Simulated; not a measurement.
SnO2 (rutile): measured values beside static-lattice DFT from the program (plane waves, PAW), each functional on its own relaxed cell.

Basis and source of the measured values:
- a, c: room temperature; as given in Zenji Hiroi, Progress in Solid State Chemistry (2015), arXiv:1503.02262
- ε∞: temperature not stated; as given in Jiangang He, Cesare Franchini, Journal of Physics Condensed Matter (2017), arXiv:1706.08159
- K_Hill: temperature not stated; as given in Cormac Toher, Corey Oses, Jose J. Plata et al., Physical Review Materials (2017), arXiv:1611.05714
- C11, C12, C13, C33, C44: temperature not stated; as given in arXiv:1811.08464

```tsv
quantity	measured	PBEsol
a (Å)	…	4.769
c (Å)	…	3.211
ε∞	…	4.70
K_Hill (GPa)	…	191
C11 (GPa)	…	229
C12 (GPa)	…	161
C13 (GPa)	…	143
C33 (GPa)	…	404
C44 (GPa)	…	89.4
```

Complete the blanks.


- a (Å), measured: 4.737
- c (Å), measured: 3.186
- ε∞, measured: 4.06
- K_Hill (GPa), measured: 212
- C11 (GPa), measured: 262
- C12 (GPa), measured: 177
- C13 (GPa), measured: 156
- C33 (GPa), measured: 450
- C44 (GPa), measured: 103

Where the basis is not the static lattice, differences also hold thermal and zero-point effects, which the calculations leave out.

The cell was relaxed under the symmetry of its start. Scalar-relativistic: spin–orbit coupling is off unless named, which matters more the heavier the elements.

Potentials: the earlier of the program's two PAW sets. The files were generated under PBE; for other functionals the program regenerates the frozen cores, and for LDA and PBEsol the local potential too.

The program is a plane-wave DFT code.
